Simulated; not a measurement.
**NH2O+ (triplet): wave-function methods side by side, def2-QZVPP**

How much of the correlation energy of NH2O+ (triplet) does each wave-function method recover here?

Computed with an electronic-structure code, Gaussian basis. Level: def2-QZVPP, core rule «outside noble gas», up to 2 orbitals frozen.

The runs, in order: UHF; ROHF; CCSD(T) on UHF.

2 further runs of the same task are left out: 2 set aside as unsound or not needed.

## 1. The system

The geometry is a PBE0/def2-TZVP stationary point (not a proven minimum) of the parent state, kept for this charge and spin.

4 atoms, charge 1, spin multiplicity 3.

Atoms are counted from 1 here; the program's logs count them from 0.

Bond lengths: N1–O2 1.262 Å, N1–H3 1.014 Å, N1–H4 1.014 Å. Angles: O2–N1–H3 120.2°, O2–N1–H4 120.2°, H3–N1–H4 119.6°.

In the tables R marks a restricted open-shell determinant and U an unrestricted one; energies count from the table's Hartree-Fock row.

## 2. UHF

Contents of in.yaml:

```yaml
crystal:
  periodic: [false, false, false]
  atoms:
    - {symbol: N, position_ang: [0.000000, 0.000000, 0.598418]}
    - {symbol: O, position_ang: [0.000000, 0.000000, -0.663532]}
    - {symbol: H, position_ang: [0.000000, 0.876220, 1.108323]}
    - {symbol: H, position_ang: [0.000000, -0.876220, 1.108323]}
basis:
  gaussian: {orbitals: "def2-QZVPP.json"}
total_charge: 1
magnetization: {spin_polarized: true, initial_magnetization: 2}
hamiltonian: {xc: hf}
output: {orbitals: {seedname: orbitals}}
```

Command:

```console
$ dft run in.yaml --threads 1 --pin off --events-out ev --progress --plain --max-ram 2393MiB
```

What it wrote:

```text
Functional definition: HF
  name "HF"
  cite "Fock, Z. Phys. 61, 126 (1930) doi:10.1007/BF01340294"
  parent pbe
  exchange = exact_x
  correlation = 0
579 factors; their error is unknown
mean field evaluation 1: about -3537.9640 eV, gradient 2.2e1 eV
mean field evaluation 2: about -3540.1275 eV, gradient 1.0e1 eV
mean field evaluation 4: about -3540.6887 eV, gradient 1.6e0 eV
mean field evaluation 8: about -3540.7354 eV, gradient 3.0e-1 eV
mean field evaluation 16: about -3537.9898 eV, gradient 2.2e1 eV
mean field -3540.76165834 eV, -130.1205909297 hartree, gradient 1.7e-5 eV, S^2 2.024036; 0 other end points of the search recorded, 0 dependent functions left out
reference -3540.76165834 eV, -130.1205909297 hartree; 9, 7 occupied and 165, 167 virtual orbitals, 579 factors
Total energy: -3540.76165834 eV, -130.1205909297 hartree
```

Wall time 0.93 s (1 thread of Intel Xeon 6975P-C, shared host).

From the report: ⟨S²⟩ of the determinant 2.024 (pure triplet: 2.00).

## 3. ROHF

Edit in.yaml of step 2 so:

```diff
@@ -10,3 +10,3 @@
 total_charge: 1
-magnetization: {spin_polarized: true, initial_magnetization: 2}
+magnetization: {spin_polarized: false, initial_magnetization: 2}
 hamiltonian: {xc: hf}
```

The command is unchanged.

What it wrote:

```text
Functional definition: HF
  name "HF"
  cite "Fock, Z. Phys. 61, 126 (1930) doi:10.1007/BF01340294"
  parent pbe
  exchange = exact_x
  correlation = 0
579 factors; their error is unknown
mean field evaluation 1: about -3537.5351 eV, gradient 2.8e1 eV
mean field evaluation 2: about -3539.3533 eV, gradient 1.9e1 eV
mean field evaluation 4: about -3540.3262 eV, gradient 1.9e0 eV
mean field evaluation 8: about -3540.3649 eV, gradient 1.4e-1 eV
mean field evaluation 16: about -3540.3873 eV, gradient 2.4e-5 eV
mean field -3540.38728808 eV, -130.1068330764 hartree, gradient 5.6e-5 eV, S^2 2.000000; 0 other end points of the search recorded, 0 dependent functions left out
reference -3540.38728808 eV, -130.1068330764 hartree; 9, 7 occupied and 165, 167 virtual orbitals, 579 factors
Total energy: -3540.38728808 eV, -130.1068330764 hartree
```

Wall time 1.6 s (1 thread of Intel Xeon 6975P-C, shared host); peak memory 0.27 GiB.

## 4. CCSD(T) on UHF

Edit in.yaml of step 3 so:

```diff
@@ -10,4 +10,3 @@
 total_charge: 1
-magnetization: {spin_polarized: false, initial_magnetization: 2}
-hamiltonian: {xc: hf}
-output: {orbitals: {seedname: orbitals}}
+magnetization: {spin_polarized: true, initial_magnetization: 2}
+correlation: {method: ccsd_t, electrons: outside_noble_gas}
```

Command:

```console
$ dft run in.yaml --threads 4 --pin off --events-out ev --progress --plain --max-ram 9574MiB
```

What it wrote, shortened:

```text
Functional definition: HF
  name "HF"
  cite "Fock, Z. Phys. 61, 126 (1930) doi:10.1007/BF01340294"
  parent pbe
[...]
1071 factors; integrals over basis functions are off by at most 6.6e-4 eV
[...]
mean field -3540.76171441 eV, -130.1205929902 hartree, gradient 1.2e-6 eV, S^2 2.024036; 2 other end points of the search recorded, 0 dependent functions left out
determinant -3540.76171441 eV, -130.1205929902 hartree, with singles and doubles -3552.25172492 eV, -130.5428430882 hartree
determinant -3538.77731981 eV, -130.0476678336 hartree, with singles and doubles -3549.56856402 eV, -130.4442387439 hartree
2 core orbitals not correlated: weight in the atoms' cores, before any rotation towards them, 1.000 or more for the frozen orbitals, at most 0.000 for the correlated occupied ones
reference -3540.76171441 eV, -130.1205929902 hartree; 7, 5 occupied and 165, 167 virtual orbitals, 1071 factors
second order -10.76508170 eV of doubles, -0.00000000 eV of singles
cycle   1  -11.29130966 eV  change    -1.4e0 eV  update   1.9e-2
[...]
cycle   9  -11.32921261 eV  change   -1.2e-6 eV  update   7.2e-6
perturbative correction -0.42059471 eV, -0.0154565705 hartree
Total energy: -3552.51152174 eV, -130.5523904451 hartree
```

Wall time 7.5 s (4 threads of Intel Xeon 6975P-C, shared host); peak memory 1.9 GiB.

From the report: ⟨S²⟩ of the determinant 2.024 (pure triplet: 2.00); correlation -11.7498 eV; T1 0.025; largest double amplitude 0.05.

## 5. All levels against the top one

No level here is safe as a reference; UCCSD(T) serves as a yardstick only. Rows without a time come out of other runs: HF, MP2 and CCSD of CCSD(T), CCSDT of CCSDT(Q).

| method | energy from the lowest RHF (kcal/mol) | from UCCSD(T) (kcal/mol) | time |
| --- | --- | --- | --- |
| RHF | 0.00 | +279.59 |  |
| UHF | -8.63 | +270.96 |  |
| UMP2 | -256.88 | +22.71 |  |
| UCCSD | -269.89 | +9.70 |  |
| UCCSD(T) | -279.59 | 0 | 7.5 s |

## 6. What came out

| quantity | value |
| --- | --- |
| UCCSD(T) below the RHF energy | -12.1242 eV |
| UMP2 from UCCSD(T) | +22.71 kcal/mol |
